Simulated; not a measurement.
# Si2H6 (singlet): one geometry, many settings at distance Si1–H5 along a hydrogen transfer = 1.645 Å, part 2 of 2

Gaussian basis; the settings change from run to run. Earlier steps stand in the parts before.

### 6 HF/STO-3G

File in.yaml:

```yaml
crystal:
  periodic: [false, false, false]
  atoms:
    - {symbol: Si, position_ang: [-1.618489, 0.028327, 0.000000]}
    - {symbol: H, position_ang: [-2.113361, 1.428035, 0.000001]}
    - {symbol: H, position_ang: [-2.113360, -0.671527, 1.212183]}
    - {symbol: H, position_ang: [-2.113361, -0.671527, -1.212182]}
    - {symbol: H, position_ang: [0.026511, 0.028327, 0.000000]}
    - {symbol: Si, position_ang: [1.680511, 0.028327, 0.000000]}
    - {symbol: H, position_ang: [2.292692, -0.845957, 1.090012]}
    - {symbol: H, position_ang: [2.292691, -0.845957, -1.090013]}
basis:
  gaussian: {orbitals: STO-3G}
magnetization: {spin_polarized: false}
hamiltonian: {xc: hf}
accuracy: high
output: {orbitals: {seedname: orbitals}}
```

Command:

```sh
dft run in.yaml --threads 1 --pin off --events-out ev --progress --plain --max-ram 2393MiB
```

Output:

```text
Functional definition: HF
  name "HF"
  cite "Fock, Z. Phys. 61, 126 (1930) doi:10.1007/BF01340294"
  parent pbe
  exchange = exact_x
  correlation = 0
417 factors; integrals over basis functions are off by at most 1.1e-8 eV
mean field evaluation 1: about -15633.0490 eV, gradient 1.1e1 eV
mean field evaluation 2: about -15633.0610 eV, gradient 1.1e1 eV
mean field evaluation 4: about -15633.7262 eV, gradient 6.5e-1 eV
mean field evaluation 8: about -15633.7294 eV, gradient 9.9e-7 eV
mean field -15633.72935314 eV, -574.5289568056 hartree, gradient 5.8e-8 eV, S^2 0.000000; 0 other end points of the search recorded, 0 dependent functions left out
reference -15633.72935314 eV, -574.5289568056 hartree; 17, 17 occupied and 7, 7 virtual orbitals, 417 factors
Total energy: -15633.72935314 eV, -574.5289568056 hartree
```

Wall time 0.36 s (1 thread of AMD EPYC 7R43, shared host).

### 7 NEVPT2(2,6)/6-31G

in.yaml: that of step 6 with these lines changed.

```diff
@@ -12,6 +12,3 @@
 basis:
-  gaussian: {orbitals: STO-3G}
-magnetization: {spin_polarized: false}
-hamiltonian: {xc: hf}
-accuracy: high
-output: {orbitals: {seedname: orbitals}}
+  gaussian: {orbitals: 6-31G}
+correlation: {method: sc_nevpt2, electrons: valence, active_space: {window: {electrons: 2, orbitals: 6}, states: [{multiplicity: 1, weights: [1, 1, 1, 1]}]}}
```

Launched as before.

Output:

```text
Functional definition: HF
  name "HF"
  cite "Fock, Z. Phys. 61, 126 (1930) doi:10.1007/BF01340294"
  parent pbe
  exchange = exact_x
  correlation = 0
847 factors; integrals over basis functions are off by at most 1.3e-7 eV
mean field evaluation 1: about -15811.9870 eV, gradient 1.1e1 eV
mean field evaluation 2: about -15811.9916 eV, gradient 1.1e1 eV
mean field evaluation 4: about -15812.7931 eV, gradient 8.5e-1 eV
mean field evaluation 8: about -15812.7992 eV, gradient 1.0e-2 eV
mean field -15812.79924936 eV, -581.1096541137 hartree, gradient 1.9e-6 eV, S^2 0.000000; 0 other end points of the search recorded, 0 dependent functions left out; unrestricted orbitals would lower it
reference -15812.79924936 eV, -581.1096541137 hartree; 17, 17 occupied and 21, 21 virtual orbitals, 847 factors
state -15813.01367926 eV, -581.1175342671 hartree
state -15810.50448293 eV, -581.0253230029 hartree
state -15807.56874963 eV, -580.9174367941 hartree
state -15807.48110863 eV, -580.9142160465 hartree
state -15813.01367926 eV, -581.1175342671 hartree; corrected -15816.03980554 eV, -581.2287423567 hartree
state -15810.50448293 eV, -581.0253230029 hartree; corrected -15813.70958179 eV, -581.1431082133 hartree
state -15807.56874963 eV, -580.9174367941 hartree; corrected -15810.81417186 eV, -581.0367038609 hartree
state -15807.48110863 eV, -580.9142160465 hartree; corrected -15810.56513363 eV, -581.0275518748 hartree
Total energy: -15812.78217320 eV, -581.1090265764 hartree
```

Wall time 7 s (1 thread of AMD EPYC 7R43, shared host).

From the report: 26 determinants; active occupations (of the averaged states) 1.06, 0.59, 0.25, 0.09, 0.01, 0.00.

### 8 CCSD on UHF/cc-pVDZ

in.yaml: that of step 7 with these lines changed.

```diff
@@ -12,3 +12,4 @@
 basis:
-  gaussian: {orbitals: 6-31G}
-correlation: {method: sc_nevpt2, electrons: valence, active_space: {window: {electrons: 2, orbitals: 6}, states: [{multiplicity: 1, weights: [1, 1, 1, 1]}]}}
+  gaussian: {orbitals: cc-pVDZ}
+magnetization: {spin_polarized: true, initial_magnetization: 0}
+correlation: {method: ccsd, electrons: outside_noble_gas}
```

Launched as before.

Output:

```text
Functional definition: HF
  name "HF"
  cite "Fock, Z. Phys. 61, 126 (1930) doi:10.1007/BF01340294"
  parent pbe
  exchange = exact_x
  correlation = 0
623 factors; integrals over basis functions are off by at most 1.2e-3 eV
mean field evaluation 1: about -15814.7645 eV, gradient 9.6e0 eV
mean field evaluation 2: about -15814.7669 eV, gradient 9.6e0 eV
mean field evaluation 4: about -15815.8887 eV, gradient 8.9e-1 eV
mean field evaluation 8: about -15815.9002 eV, gradient 2.1e-3 eV
mean field evaluation 16: about -15815.9416 eV, gradient 2.2e-4 eV
mean field evaluation 32: about -15815.9002 eV, gradient 6.2e-5 eV
mean field evaluation 64: about -15815.2348 eV, gradient 2.0e0 eV
mean field evaluation 96: about -15814.5262 eV, gradient 1.5e0 eV
mean field evaluation 128: about -15814.6398 eV, gradient 1.6e0 eV
mean field evaluation 160: about -15815.8985 eV, gradient 2.9e-2 eV
mean field -15815.94155204 eV, -581.2251316072 hartree, gradient 1.8e-6 eV, S^2 0.310659; 5 other end points of the search recorded, 0 dependent functions left out
determinant -15815.94155204 eV, -581.2251316072 hartree, with singles and doubles -15823.34884178 eV, -581.4973444842 hartree
determinant -15814.35678335 eV, -581.1668924321 hartree, with singles and doubles -15821.68508797 eV, -581.4362026596 hartree
determinant -15815.90024043 eV, -581.2236134337 hartree, with singles and doubles -15823.38769448 eV, -581.4987722949 hartree
determinant -15815.94155204 eV, -581.2251316072 hartree, with singles and doubles -15823.37037374 eV, -581.4981357694 hartree
determinant -15815.90024043 eV, -581.2236134337 hartree, with singles and doubles -15823.38830799 eV, -581.4987948407 hartree
10 core orbitals not correlated: weight in the atoms' cores, before any rotation towards them, 1.000 or more for the frozen orbitals, at most 0.000 for the correlated occupied ones
reference -15815.90024043 eV, -581.2236134337 hartree; 7, 7 occupied and 49, 49 virtual orbitals, 623 factors
second order -5.96579768 eV of doubles, -0.00000000 eV of singles
cycle   1  -7.48805787 eV  change    9.7e-6 eV  update   4.3e-6
Total energy: -15823.38829831 eV, -581.4987944850 hartree
```

It took 18 s on 1 thread of AMD EPYC 7R43, shared host.

From the report: ⟨S²⟩ of the determinant 0.000 (pure singlet: 0.00); correlation -7.4881 eV; T1 0.019; largest double amplitude 0.10.

### 9 CCSD on UHF/cc-pVDZ

in.yaml: that of step 8 with these lines changed.

```diff
@@ -15 +15,2 @@
 correlation: {method: ccsd, electrons: outside_noble_gas}
+accuracy: high
```

Launched as before.

Output:

```text
Functional definition: HF
  name "HF"
  cite "Fock, Z. Phys. 61, 126 (1930) doi:10.1007/BF01340294"
  parent pbe
  exchange = exact_x
  correlation = 0
1529 factors; integrals over basis functions are off by at most 3.8e-9 eV
mean field evaluation 1: about -15814.7517 eV, gradient 9.6e0 eV
mean field evaluation 2: about -15814.7633 eV, gradient 9.6e0 eV
mean field evaluation 4: about -15815.8889 eV, gradient 8.9e-1 eV
mean field evaluation 8: about -15815.9003 eV, gradient 2.4e-3 eV
mean field evaluation 16: about -15815.9279 eV, gradient 4.4e-1 eV
mean field evaluation 32: about -15815.9002 eV, gradient 3.5e-2 eV
mean field evaluation 64: about -15813.4498 eV, gradient 6.6e0 eV
mean field evaluation 96: about -15814.3541 eV, gradient 4.9e-1 eV
mean field evaluation 128: about -15811.8750 eV, gradient 6.5e0 eV
mean field evaluation 160: about -15814.6759 eV, gradient 1.7e0 eV
mean field -15815.94161395 eV, -581.2251338825 hartree, gradient 2.0e-8 eV, S^2 0.310665; 6 other end points of the search recorded, 0 dependent functions left out
determinant -15815.94161395 eV, -581.2251338825 hartree, with singles and doubles -15823.34887525 eV, -581.4973457144 hartree
determinant -15814.35685002 eV, -581.1668948820 hartree, with singles and doubles -15821.68511511 eV, -581.4362036571 hartree
determinant -15815.90030020 eV, -581.2236156302 hartree, with singles and doubles -15823.38772942 eV, -581.4987735787 hartree
determinant -15815.94161395 eV, -581.2251338825 hartree, with singles and doubles -15823.37040902 eV, -581.4981370657 hartree
determinant -15815.90030020 eV, -581.2236156302 hartree, with singles and doubles -15823.38834362 eV, -581.4987961503 hartree
10 core orbitals not correlated: weight in the atoms' cores, before any rotation towards them, 1.000 or more for the frozen orbitals, at most 0.000 for the correlated occupied ones
reference -15815.90030020 eV, -581.2236156302 hartree; 7, 7 occupied and 49, 49 virtual orbitals, 1529 factors
second order -5.96586993 eV of doubles, -0.00000000 eV of singles
cycle   1  -7.48803359 eV  change    9.8e-6 eV  update   4.3e-6
cycle   2  -7.48802930 eV  change    4.3e-6 eV  update   2.5e-6
cycle   3  -7.48802860 eV  change    6.9e-7 eV  update   1.2e-6
cycle   4  -7.48803044 eV  change   -1.8e-6 eV  update   3.1e-7
cycle   5  -7.48803079 eV  change   -3.4e-7 eV  update   1.4e-7
cycle   6  -7.48803072 eV  change    6.4e-8 eV  update   8.3e-8
cycle   7  -7.48803075 eV  change   -2.4e-8 eV  update   6.2e-8
cycle   8  -7.48803074 eV  change    2.4e-9 eV  update   4.4e-8
cycle   9  -7.48803075 eV  change   -5.2e-9 eV  update   3.3e-8
cycle  10  -7.48803084 eV  change   -9.1e-8 eV  update   1.1e-7
cycle  11  -7.48803088 eV  change   -3.6e-8 eV  update   3.3e-8
cycle  12  -7.48803088 eV  change  -8.1e-10 eV  update   1.1e-8
cycle  13  -7.48803088 eV  change   -1.0e-9 eV  update   4.3e-9
cycle  14  -7.48803088 eV  change   -1.0e-9 eV  update   1.4e-9
cycle  15  -7.48803088 eV  change  -6.6e-10 eV  update  5.6e-10
Total energy: -15823.38833108 eV, -581.4987956895 hartree
```

It took 34 s on 1 thread of AMD EPYC 7R43, shared host; peak memory 0.37 GiB.

From the report: ⟨S²⟩ of the determinant 0.000 (pure singlet: 0.00); correlation -7.4880 eV; T1 0.019; largest double amplitude 0.10.

### 10 The runs in one table

```tsv
level	correlated	functions	energy (eV)	time
CCSD(T) on RHF/6-31G (beside a point charge)	valence	38	-15817.4113	0.91 s
MP2 on UHF/def2-mTZVP	valence	62	-15820.1812	1.9 s
CISD/6-31G	outside noble gas	38	-15816.7208	1.5 s
BCCD on RHF/def2-mTZVP	valence	62	-15821.5364	4.5 s
HF/STO-3G		24	-15633.7294	0.36 s
NEVPT2(2,6)/6-31G (mean of several states)	valence	38	-15812.7822	7 s
CCSD on UHF/cc-pVDZ	outside noble gas	66	-15823.3883	18 s
CCSD on UHF/cc-pVDZ	outside noble gas	66	-15823.3883	34 s
```

### 11 Summary of results

This closing draws on all 2 parts.

| quantity | value |
| --- | --- |
| runs | 8 |
| quickest | HF/STO-3G, 0.36 s |
| slowest | CCSD on UHF/cc-pVDZ, 34 s |

What this shows: Total energies in different bases, with other cores or another treatment of relativity can't be set against each other. CCSD on UHF/cc-pVDZ took 93 times as long as HF/STO-3G; the jobs differ in more than the method.
